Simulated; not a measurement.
PtS (P4₂/mmc, No. 131)

Level of theory: B3LYP (VWN-RPA form) (plane waves, PAW).

Numerical settings: plane-wave cutoff 460 eV, 8×8×4 k mesh (along the axes of the cell as run), Fermi–Dirac smearing 0.01 eV, scalar-relativistic PAW data made under PBE.

Cell (measured lattice):

```cif
data_Pt2S2
_chemical_formula_sum 'Pt2 S2'
_space_group_name_H-M_alt 'P42/mmc'
_space_group_IT_number 131
_space_group_name_Hall '-P 4c 2'
_cell_length_a 3.47000
_cell_length_b 3.47000
_cell_length_c 6.10000
_cell_angle_alpha 90.000
_cell_angle_beta 90.000
_cell_angle_gamma 90.000
loop_
_atom_site_label
_atom_site_type_symbol
_atom_site_symmetry_multiplicity
_atom_site_Wyckoff_symbol
_atom_site_fract_x
_atom_site_fract_y
_atom_site_fract_z
_atom_site_occupancy
Pt1 Pt 2 c 0.00000 0.50000 0.00000 1
S1 S 2 e 0.00000 0.00000 0.25000 1
```

```json
{
 "band_gap": "2.03 eV (on the SCF k mesh)",
 "smallest_direct_gap_on_the_k_points_sampled": "2.11 eV",
 "direct gap at Γ": "6.37 eV"
}
```

Measured, for comparison: band gap 0.8 eV (room temperature, no zero-point or thermal correction; as tabulated in Setten et al. (2017), arXiv:1709.07349).

Note: cell and atoms aren't relaxed at this level (pressure 9.1 GPa).

Spin–orbit coupling is not included.

Computed values are for the static lattice.

Computing time: roughly 5 core-minutes.
